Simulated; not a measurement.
# BSiH₃ (triplet): wB97M-V, B2PLYP, PBE-QIDH, RPA-PBE over vertical spin and charge gaps and displaced geometries, cc-pVDZ, part 2 of 3

Gaussian basis; cc-pVDZ, all electrons in the functionals, frozen cores in the correlation of double hybrids and RPA. Earlier steps stand in the parts before.

## Step 9: B2PLYP, charge 0, triplet

The input, in.yaml:

```yaml
crystal:
  periodic: [false, false, false]
  atoms:
    - {symbol: Si, position_ang: [0.000000, -0.085926, 0.595821]}
    - {symbol: B, position_ang: [0.000000, 0.089951, -1.333031]}
    - {symbol: H, position_ang: [0.000000, 1.095005, 1.517690]}
    - {symbol: H, position_ang: [0.000000, 1.201588, -1.778382]}
    - {symbol: H, position_ang: [0.000000, -0.867120, -2.043536]}
basis:
  gaussian: {orbitals: cc-pVDZ}
magnetization: {spin_polarized: true, initial_magnetization: 2}
hamiltonian: {xc: {name: B2PLYP}}
correlation: {electrons: outside_noble_gas}
```

Run with:

```console
dft run in.yaml --threads 1 --pin off --events-out ev --progress --plain --max-ram 2393MiB
```

Log (excerpt; [...] marks lines left out):

```text
Functional definition: B2PLYP
  name "B2PLYP"
  cite "Grimme, J. Chem. Phys. 124, 034108 (2006) doi:10.1063/1.2148954"
  cite "Becke, Phys. Rev. A 38, 3098 (1988) doi:10.1103/PhysRevA.38.3098"
  cite "Lee, Yang & Parr, Phys. Rev. B 37, 785 (1988) doi:10.1103/PhysRevB.37.785"
[...]
444 factors; integrals over basis functions are off by at most 1.4e-3 eV
[...]
mean field -8593.49956767 eV, -315.8052842287 hartree, gradient 4.5e-6 eV, S^2 2.003759; 0 other end points of the search recorded, 0 dependent functions left out
6 core orbitals not correlated: weight in the atoms' cores, before any rotation towards them, 1.000 or more for the frozen orbitals, at most 0.000 for the correlated occupied ones
reference -8593.49969680 eV, -315.8052889740 hartree; 6, 4 occupied and 35, 37 virtual orbitals, 444 factors
second order -5.27910221 eV of doubles, -0.00000000 eV of singles
Total energy: -8594.92505440 eV, -315.8576698996 hartree
```

Wall time 1.3 s (1 thread of Arm Neoverse V2, shared host).

From the report: ⟨S²⟩ of the determinant 2.004 (pure triplet: 2.00).

## Step 10: B2PLYP, charge 0, singlet

in.yaml: that of step 9 with these lines changed.

```diff
@@ -10,3 +10,3 @@
   gaussian: {orbitals: cc-pVDZ}
-magnetization: {spin_polarized: true, initial_magnetization: 2}
+magnetization: {spin_polarized: true, initial_magnetization: 0}
 hamiltonian: {xc: {name: B2PLYP}}
```

The command is unchanged.

Log (excerpt; [...] marks lines left out):

```text
Functional definition: B2PLYP
  name "B2PLYP"
  cite "Grimme, J. Chem. Phys. 124, 034108 (2006) doi:10.1063/1.2148954"
  cite "Becke, Phys. Rev. A 38, 3098 (1988) doi:10.1103/PhysRevA.38.3098"
  cite "Lee, Yang & Parr, Phys. Rev. B 37, 785 (1988) doi:10.1103/PhysRevB.37.785"
[...]
444 factors; integrals over basis functions are off by at most 1.4e-3 eV
[...]
mean field -8593.23709840 eV, -315.7956386607 hartree, gradient 2.3e-6 eV, S^2 1.010528; 9 other end points of the search recorded, 0 dependent functions left out
6 core orbitals not correlated: weight in the atoms' cores, before any rotation towards them, 1.000 or more for the frozen orbitals, at most 0.000 for the correlated occupied ones
reference -8593.23722695 eV, -315.7956433849 hartree; 5, 5 occupied and 36, 36 virtual orbitals, 444 factors
second order -5.29029908 eV of doubles, -0.00000000 eV of singles
Total energy: -8594.66560770 eV, -315.8481354094 hartree
```

Run time: 8.5 s. Hardware: 1 thread of Arm Neoverse V2, shared host.

From the report: ⟨S²⟩ of the determinant 1.011 (pure singlet: 0.00). The determinant is far from a pure spin state, so its energy mixes those of several spin states (harmless only where they are near-degenerate, as at dissociation).

From charge 0, triplet: +25.0 kJ/mol.

## Step 11: B2PLYP, charge 0, quintet

in.yaml: that of step 10 with these lines changed.

```diff
@@ -10,3 +10,3 @@
   gaussian: {orbitals: cc-pVDZ}
-magnetization: {spin_polarized: true, initial_magnetization: 0}
+magnetization: {spin_polarized: true, initial_magnetization: 4}
 hamiltonian: {xc: {name: B2PLYP}}
```

The command is unchanged.

Log (excerpt; [...] marks lines left out):

```text
Functional definition: B2PLYP
  name "B2PLYP"
  cite "Grimme, J. Chem. Phys. 124, 034108 (2006) doi:10.1063/1.2148954"
  cite "Becke, Phys. Rev. A 38, 3098 (1988) doi:10.1103/PhysRevA.38.3098"
  cite "Lee, Yang & Parr, Phys. Rev. B 37, 785 (1988) doi:10.1103/PhysRevB.37.785"
[...]
444 factors; integrals over basis functions are off by at most 1.4e-3 eV
[...]
mean field -8588.18243189 eV, -315.6098830927 hartree, gradient 5.9e-6 eV, S^2 6.007954; 2 other end points of the search recorded, 0 dependent functions left out
6 core orbitals not correlated: weight in the atoms' cores, before any rotation towards them, 1.000 or more for the frozen orbitals, at most 0.000 for the correlated occupied ones
reference -8588.18256389 eV, -315.6098879436 hartree; 7, 3 occupied and 34, 38 virtual orbitals, 444 factors
second order -4.93136583 eV of doubles, -0.00000000 eV of singles
Total energy: -8589.51403266 eV, -315.6588185185 hartree
```

It took 1.6 s on 1 thread of Arm Neoverse V2, shared host.

From the report: ⟨S²⟩ of the determinant 6.008 (pure quintet: 6.00).

From charge 0, triplet: +522.1 kJ/mol.

## Step 12: B2PLYP, charge 1, doublet

in.yaml: that of step 11 with these lines changed.

```diff
@@ -10,3 +10,4 @@
   gaussian: {orbitals: cc-pVDZ}
-magnetization: {spin_polarized: true, initial_magnetization: 4}
+total_charge: 1
+magnetization: {spin_polarized: true, initial_magnetization: 1}
 hamiltonian: {xc: {name: B2PLYP}}
```

The command is unchanged.

Log (excerpt; [...] marks lines left out):

```text
Functional definition: B2PLYP
  name "B2PLYP"
  cite "Grimme, J. Chem. Phys. 124, 034108 (2006) doi:10.1063/1.2148954"
  cite "Becke, Phys. Rev. A 38, 3098 (1988) doi:10.1103/PhysRevA.38.3098"
  cite "Lee, Yang & Parr, Phys. Rev. B 37, 785 (1988) doi:10.1103/PhysRevB.37.785"
[...]
444 factors; integrals over basis functions are off by at most 1.4e-3 eV
[...]
mean field -8585.16157634 eV, -315.4988686988 hartree, gradient 1.6e-6 eV, S^2 0.753616; 3 other end points of the search recorded, 0 dependent functions left out
6 core orbitals not correlated: weight in the atoms' cores, before any rotation towards them, 1.000 or more for the frozen orbitals, at most 0.000 for the correlated occupied ones
reference -8585.16170484 eV, -315.4988734213 hartree; 5, 4 occupied and 36, 37 virtual orbitals, 444 factors
second order -4.53644120 eV of doubles, -0.00000000 eV of singles
Total energy: -8586.38654396 eV, -315.5438854288 hartree
```

Run time: 3 s. Hardware: 1 thread of Arm Neoverse V2, shared host.

From the report: ⟨S²⟩ of the determinant 0.754 (pure doublet: 0.75).

From charge 0, triplet: +823.8 kJ/mol.

## Step 13: B2PLYP, charge 1, quartet

in.yaml: that of step 12 with these lines changed.

```diff
@@ -11,3 +11,3 @@
 total_charge: 1
-magnetization: {spin_polarized: true, initial_magnetization: 1}
+magnetization: {spin_polarized: true, initial_magnetization: 3}
 hamiltonian: {xc: {name: B2PLYP}}
```

The command is unchanged.

Log (excerpt; [...] marks lines left out):

```text
Functional definition: B2PLYP
  name "B2PLYP"
  cite "Grimme, J. Chem. Phys. 124, 034108 (2006) doi:10.1063/1.2148954"
  cite "Becke, Phys. Rev. A 38, 3098 (1988) doi:10.1103/PhysRevA.38.3098"
  cite "Lee, Yang & Parr, Phys. Rev. B 37, 785 (1988) doi:10.1103/PhysRevB.37.785"
[...]
444 factors; integrals over basis functions are off by at most 1.4e-3 eV
[...]
mean field -8582.57203025 eV, -315.4037046354 hartree, gradient 8.8e-6 eV, S^2 3.758639; 2 other end points of the search recorded, 0 dependent functions left out
6 core orbitals not correlated: weight in the atoms' cores, before any rotation towards them, 1.000 or more for the frozen orbitals, at most 0.000 for the correlated occupied ones
reference -8582.57215233 eV, -315.4037091216 hartree; 6, 3 occupied and 35, 38 virtual orbitals, 444 factors
second order -4.59524756 eV of doubles, -0.00000000 eV of singles
Total energy: -8583.81286917 eV, -315.4493046245 hartree
```

Run time: 1.6 s. Hardware: 1 thread of Arm Neoverse V2, shared host.

From the report: ⟨S²⟩ of the determinant 3.759 (pure quartet: 3.75).

From charge 0, triplet: +1072.2 kJ/mol.

## Step 14: B2PLYP, displaced geometry v1

The input, in.yaml:

```yaml
crystal:
  periodic: [false, false, false]
  atoms:
    - {symbol: Si, position_ang: [0.002777, -0.082245, 0.602380]}
    - {symbol: B, position_ang: [0.001943, 0.077489, -1.337625]}
    - {symbol: H, position_ang: [0.049907, 1.141853, 1.470483]}
    - {symbol: H, position_ang: [-0.052869, 1.185622, -1.795787]}
    - {symbol: H, position_ang: [-0.095254, -0.866907, -2.112430]}
basis:
  gaussian: {orbitals: cc-pVDZ}
magnetization: {spin_polarized: true, initial_magnetization: 2}
hamiltonian: {xc: {name: B2PLYP}}
correlation: {electrons: outside_noble_gas}
```

Launched as before.

Log (excerpt; [...] marks lines left out):

```text
Functional definition: B2PLYP
  name "B2PLYP"
  cite "Grimme, J. Chem. Phys. 124, 034108 (2006) doi:10.1063/1.2148954"
  cite "Becke, Phys. Rev. A 38, 3098 (1988) doi:10.1103/PhysRevA.38.3098"
  cite "Lee, Yang & Parr, Phys. Rev. B 37, 785 (1988) doi:10.1103/PhysRevB.37.785"
[...]
444 factors; integrals over basis functions are off by at most 1.4e-3 eV
[...]
mean field -8593.47371921 eV, -315.8043343154 hartree, gradient 6.6e-6 eV, S^2 2.003794; 0 other end points of the search recorded, 0 dependent functions left out
6 core orbitals not correlated: weight in the atoms' cores, before any rotation towards them, 1.000 or more for the frozen orbitals, at most 0.000 for the correlated occupied ones
reference -8593.47384988 eV, -315.8043391172 hartree; 6, 4 occupied and 35, 37 virtual orbitals, 444 factors
second order -5.29114060 eV of doubles, -0.00000000 eV of singles
Total energy: -8594.90245784 eV, -315.8568394915 hartree
```

Wall time 1.3 s (1 thread of Arm Neoverse V2, shared host).

From the report: ⟨S²⟩ of the determinant 2.004 (pure triplet: 2.00).

From charge 0, triplet: +2.2 kJ/mol.

## Step 15: B2PLYP, displaced geometry v2

The input, in.yaml:

```yaml
crystal:
  periodic: [false, false, false]
  atoms:
    - {symbol: Si, position_ang: [0.047367, -0.083233, 0.594182]}
    - {symbol: B, position_ang: [-0.117507, 0.101018, -1.323076]}
    - {symbol: H, position_ang: [-0.040886, 1.073648, 1.519465]}
    - {symbol: H, position_ang: [0.042222, 1.124961, -1.758393]}
    - {symbol: H, position_ang: [-0.060836, -0.962880, -2.126430]}
basis:
  gaussian: {orbitals: cc-pVDZ}
magnetization: {spin_polarized: true, initial_magnetization: 2}
hamiltonian: {xc: {name: B2PLYP}}
correlation: {electrons: outside_noble_gas}
```

Launched as before.

Log (excerpt; [...] marks lines left out):

```text
Functional definition: B2PLYP
  name "B2PLYP"
  cite "Grimme, J. Chem. Phys. 124, 034108 (2006) doi:10.1063/1.2148954"
  cite "Becke, Phys. Rev. A 38, 3098 (1988) doi:10.1103/PhysRevA.38.3098"
  cite "Lee, Yang & Parr, Phys. Rev. B 37, 785 (1988) doi:10.1103/PhysRevB.37.785"
[...]
444 factors; integrals over basis functions are off by at most 1.3e-3 eV
[...]
mean field -8593.16003765 eV, -315.7928067307 hartree, gradient 7.6e-6 eV, S^2 2.004161; 0 other end points of the search recorded, 0 dependent functions left out
6 core orbitals not correlated: weight in the atoms' cores, before any rotation towards them, 1.000 or more for the frozen orbitals, at most 0.000 for the correlated occupied ones
reference -8593.16016871 eV, -315.7928115468 hartree; 6, 4 occupied and 35, 37 virtual orbitals, 444 factors
second order -5.30152135 eV of doubles, -0.00000000 eV of singles
Total energy: -8594.59157947 eV, -315.8454149221 hartree
```

It took 1.3 s on 1 thread of Arm Neoverse V2, shared host.

From the report: ⟨S²⟩ of the determinant 2.004 (pure triplet: 2.00).

From charge 0, triplet: +32.2 kJ/mol.

## Step 16: PBE-QIDH, charge 0, triplet

The input, in.yaml:

```yaml
crystal:
  periodic: [false, false, false]
  atoms:
    - {symbol: Si, position_ang: [0.000000, -0.085926, 0.595821]}
    - {symbol: B, position_ang: [0.000000, 0.089951, -1.333031]}
    - {symbol: H, position_ang: [0.000000, 1.095005, 1.517690]}
    - {symbol: H, position_ang: [0.000000, 1.201588, -1.778382]}
    - {symbol: H, position_ang: [0.000000, -0.867120, -2.043536]}
basis:
  gaussian: {orbitals: cc-pVDZ}
magnetization: {spin_polarized: true, initial_magnetization: 2}
hamiltonian: {xc: {name: PBE-QIDH}}
correlation: {electrons: outside_noble_gas}
```

Launched as before.

Log (excerpt; [...] marks lines left out):

```text
Functional definition: PBE-QIDH
  name "PBE-QIDH"
  cite "Brémond, Sancho-García, Pérez-Jiménez & Adamo, J. Chem. Phys. 141, 031101 (2014) doi:10.1063/1.4890314"
  cite "Perdew, Burke & Ernzerhof, Phys. Rev. Lett. 77, 3865 (1996) doi:10.1103/PhysRevLett.77.3865"
[...]
444 factors; integrals over basis functions are off by at most 1.4e-3 eV
[...]
mean field -8590.54804487 eV, -315.6968177663 hartree, gradient 2.9e-6 eV, S^2 2.005234; 0 other end points of the search recorded, 0 dependent functions left out
6 core orbitals not correlated: weight in the atoms' cores, before any rotation towards them, 1.000 or more for the frozen orbitals, at most 0.000 for the correlated occupied ones
reference -8590.54805426 eV, -315.6968181114 hartree; 6, 4 occupied and 35, 37 virtual orbitals, 444 factors
second order -4.81995569 eV of doubles, -0.00000000 eV of singles
Total energy: -8592.15470616 eV, -315.7558614796 hartree
```

Wall time 1.4 s (1 thread of Arm Neoverse V2, shared host).

From the report: ⟨S²⟩ of the determinant 2.005 (pure triplet: 2.00).

## Step 17: PBE-QIDH, charge 1, doublet

in.yaml: that of step 16 with these lines changed.

```diff
@@ -10,3 +10,4 @@
   gaussian: {orbitals: cc-pVDZ}
-magnetization: {spin_polarized: true, initial_magnetization: 2}
+total_charge: 1
+magnetization: {spin_polarized: true, initial_magnetization: 1}
 hamiltonian: {xc: {name: PBE-QIDH}}
```

The command is unchanged.

Log (excerpt; [...] marks lines left out):

```text
Functional definition: PBE-QIDH
  name "PBE-QIDH"
  cite "Brémond, Sancho-García, Pérez-Jiménez & Adamo, J. Chem. Phys. 141, 031101 (2014) doi:10.1063/1.4890314"
  cite "Perdew, Burke & Ernzerhof, Phys. Rev. Lett. 77, 3865 (1996) doi:10.1103/PhysRevLett.77.3865"
[...]
444 factors; integrals over basis functions are off by at most 1.4e-3 eV
[...]
mean field -8582.06346806 eV, -315.3850153197 hartree, gradient 1.5e-6 eV, S^2 0.754205; 4 other end points of the search recorded, 0 dependent functions left out
6 core orbitals not correlated: weight in the atoms' cores, before any rotation towards them, 1.000 or more for the frozen orbitals, at most 0.000 for the correlated occupied ones
reference -8582.06347751 eV, -315.3850156670 hartree; 5, 4 occupied and 36, 37 virtual orbitals, 444 factors
second order -4.16536836 eV of doubles, -0.00000000 eV of singles
Total energy: -8583.45193363 eV, -315.4360404883 hartree
```

Wall time 3.1 s (1 thread of Arm Neoverse V2, shared host).

From the report: ⟨S²⟩ of the determinant 0.754 (pure doublet: 0.75).

From charge 0, triplet: +839.7 kJ/mol.

## Step 18: PBE-QIDH, charge 1, quartet

in.yaml: that of step 17 with these lines changed.

```diff
@@ -11,3 +11,3 @@
 total_charge: 1
-magnetization: {spin_polarized: true, initial_magnetization: 1}
+magnetization: {spin_polarized: true, initial_magnetization: 3}
 hamiltonian: {xc: {name: PBE-QIDH}}
```

The command is unchanged.

Log (excerpt; [...] marks lines left out):

```text
Functional definition: PBE-QIDH
  name "PBE-QIDH"
  cite "Brémond, Sancho-García, Pérez-Jiménez & Adamo, J. Chem. Phys. 141, 031101 (2014) doi:10.1063/1.4890314"
  cite "Perdew, Burke & Ernzerhof, Phys. Rev. Lett. 77, 3865 (1996) doi:10.1103/PhysRevLett.77.3865"
[...]
444 factors; integrals over basis functions are off by at most 1.4e-3 eV
[...]
mean field -8579.54407981 eV, -315.2924295091 hartree, gradient 5.7e-6 eV, S^2 3.759387; 2 other end points of the search recorded, 0 dependent functions left out
6 core orbitals not correlated: weight in the atoms' cores, before any rotation towards them, 1.000 or more for the frozen orbitals, at most 0.000 for the correlated occupied ones
reference -8579.54408935 eV, -315.2924298597 hartree; 6, 3 occupied and 35, 38 virtual orbitals, 444 factors
second order -4.14486191 eV of doubles, -0.00000000 eV of singles
Total energy: -8580.92570998 eV, -315.3432034815 hartree
```

Wall time 1.7 s (1 thread of Arm Neoverse V2, shared host).

From the report: ⟨S²⟩ of the determinant 3.759 (pure quartet: 3.75).

From charge 0, triplet: +1083.4 kJ/mol.

## Step 19: RPA-PBE, charge 0, triplet

in.yaml: that of step 18 with these lines changed.

```diff
@@ -10,5 +10,4 @@
   gaussian: {orbitals: cc-pVDZ}
-total_charge: 1
-magnetization: {spin_polarized: true, initial_magnetization: 3}
-hamiltonian: {xc: {name: PBE-QIDH}}
-correlation: {electrons: outside_noble_gas}
+magnetization: {spin_polarized: true, initial_magnetization: 2}
+hamiltonian: {xc: {name: PBE}}
+correlation: {method: rpa, electrons: outside_noble_gas}
```

The command is unchanged.

Log (excerpt; [...] marks lines left out):

```text
Functional definition: PBE
  name "PBE"
  cite "Perdew, Burke & Ernzerhof, Phys. Rev. Lett. 77, 3865 (1996) doi:10.1103/PhysRevLett.77.3865"
  parent pbe
[...]
444 factors; integrals over basis functions are off by at most 1.4e-3 eV
[...]
mean field -8594.00267590 eV, -315.8237731152 hartree, gradient 1.3e-6 eV, S^2 2.002818; 2 other end points of the search recorded, 0 dependent functions left out
6 core orbitals not correlated: weight in the atoms' cores, before any rotation towards them, 1.000 or more for the frozen orbitals, at most 0.000 for the correlated occupied ones
reference -8578.39757962 eV, -315.2502964042 hartree; 6, 4 occupied and 35, 37 virtual orbitals, 444 factors
Total energy: -8587.32227764 eV, -315.5782730073 hartree
```

Wall time 1.4 s (1 thread of Arm Neoverse V2, shared host).

From the report: ⟨S²⟩ of the determinant 2.003 (pure triplet: 2.00).

## Step 20: RPA-PBE, charge 0, singlet

in.yaml: that of step 19 with these lines changed.

```diff
@@ -10,3 +10,3 @@
   gaussian: {orbitals: cc-pVDZ}
-magnetization: {spin_polarized: true, initial_magnetization: 2}
+magnetization: {spin_polarized: true, initial_magnetization: 0}
 hamiltonian: {xc: {name: PBE}}
```

Launched as before.

Log (excerpt; [...] marks lines left out):

```text
Functional definition: PBE
  name "PBE"
  cite "Perdew, Burke & Ernzerhof, Phys. Rev. Lett. 77, 3865 (1996) doi:10.1103/PhysRevLett.77.3865"
  parent pbe
[...]
444 factors; integrals over basis functions are off by at most 1.4e-3 eV
[...]
mean field -8593.75662314 eV, -315.8147308430 hartree, gradient 1.3e-6 eV, S^2 1.005646; 13 other end points of the search recorded, 0 dependent functions left out
6 core orbitals not correlated: weight in the atoms' cores, before any rotation towards them, 1.000 or more for the frozen orbitals, at most 0.000 for the correlated occupied ones
reference -8578.00059732 eV, -315.2357075739 hartree; 5, 5 occupied and 36, 36 virtual orbitals, 444 factors
Total energy: -8587.07921965 eV, -315.5693407907 hartree
```

Run time: 11 s. Hardware: 1 thread of Arm Neoverse V2, shared host.

From the report: ⟨S²⟩ of the determinant 1.006 (pure singlet: 0.00). The determinant is far from a pure spin state, so its energy mixes those of several spin states (harmless only where they are near-degenerate, as at dissociation).

From charge 0, triplet: +23.5 kJ/mol.

## Step 21: RPA-PBE, charge 0, quintet

in.yaml: that of step 20 with these lines changed.

```diff
@@ -10,3 +10,3 @@
   gaussian: {orbitals: cc-pVDZ}
-magnetization: {spin_polarized: true, initial_magnetization: 0}
+magnetization: {spin_polarized: true, initial_magnetization: 4}
 hamiltonian: {xc: {name: PBE}}
```

Launched as before.

Log (excerpt; [...] marks lines left out):

```text
Functional definition: PBE
  name "PBE"
  cite "Perdew, Burke & Ernzerhof, Phys. Rev. Lett. 77, 3865 (1996) doi:10.1103/PhysRevLett.77.3865"
  parent pbe
[...]
444 factors; integrals over basis functions are off by at most 1.4e-3 eV
[...]
mean field -8588.95100285 eV, -315.6381275546 hartree, gradient 8.1e-7 eV, S^2 6.004080; 7 other end points of the search recorded, 0 dependent functions left out
6 core orbitals not correlated: weight in the atoms' cores, before any rotation towards them, 1.000 or more for the frozen orbitals, at most 0.000 for the correlated occupied ones
reference -8573.35623077 eV, -315.0650302512 hartree; 7, 3 occupied and 34, 38 virtual orbitals, 444 factors
Total energy: -8582.01077731 eV, -315.3830789703 hartree
```

It took 3.7 s on 1 thread of Arm Neoverse V2, shared host.

From the report: ⟨S²⟩ of the determinant 6.004 (pure quintet: 6.00).

From charge 0, triplet: +512.5 kJ/mol.

## Step 22: RPA-PBE, charge 1, doublet

in.yaml: that of step 21 with these lines changed.

```diff
@@ -10,3 +10,4 @@
   gaussian: {orbitals: cc-pVDZ}
-magnetization: {spin_polarized: true, initial_magnetization: 4}
+total_charge: 1
+magnetization: {spin_polarized: true, initial_magnetization: 1}
 hamiltonian: {xc: {name: PBE}}
```

The command is unchanged.

Log (excerpt; [...] marks lines left out):

```text
Functional definition: PBE
  name "PBE"
  cite "Perdew, Burke & Ernzerhof, Phys. Rev. Lett. 77, 3865 (1996) doi:10.1103/PhysRevLett.77.3865"
  parent pbe
[...]
444 factors; integrals over basis functions are off by at most 1.4e-3 eV
[...]
mean field -8585.16328431 eV, -315.4989314656 hartree, gradient 4.7e-6 eV, S^2 0.751548; 5 other end points of the search recorded, 0 dependent functions left out
6 core orbitals not correlated: weight in the atoms' cores, before any rotation towards them, 1.000 or more for the frozen orbitals, at most 0.000 for the correlated occupied ones
reference -8570.52602514 eV, -314.9610221129 hartree; 5, 4 occupied and 36, 37 virtual orbitals, 444 factors
Total energy: -8578.70375048 eV, -315.2615479759 hartree
```

It took 4.4 s on 1 thread of Arm Neoverse V2, shared host.

From the report: ⟨S²⟩ of the determinant 0.752 (pure doublet: 0.75).

From charge 0, triplet: +831.6 kJ/mol.

(Part 2 of 3 ends here.)
